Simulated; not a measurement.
Rock-salt ScN was calculated with HSE06-D3(BJ) (PAW).

Run with plane-wave cutoff 460 eV, 10×10×10 k mesh, Fermi–Dirac smearing 0.01 eV, scalar-relativistic PAW data made under PBE.

Cell (relaxed at this level):

Space group Fm-3m (No. 225); a = 4.441 Å, b = 4.441 Å, c = 4.441 Å, α = 90.00°, β = 90.00°, γ = 90.00°

```json
[
 {"atom": "Sc", "site": "4a", "symmetry": "m-3m", "x": "0.0000", "y": "0.0000", "z": "0.0000"},
 {"atom": "N", "site": "4b", "symmetry": "m-3m", "x": "0.5000", "y": "0.5000", "z": "0.5000"}
]
```
(The calculation used a cell of 2 atoms; values per cell refer to that cell.)

Question: Predict the direct gap at Γ, band gap and smallest direct gap on the k points sampled.

Answer: 
- direct gap at Γ: 3.81 eV
- band gap: 0.84 eV (on the SCF k mesh) (indirect)
- smallest direct gap on the k points sampled: 1.92 eV

Measured, for comparison: band gap 0.9 ± 0.1 eV (temperature not stated, no zero-point or thermal correction, indirect Γ-X, our sources range from 0.90 to 1.30; as tabulated in Qteish et al. (2006), arXiv:cond-mat/0611435).

Static lattice: no zero-point or thermal effects.
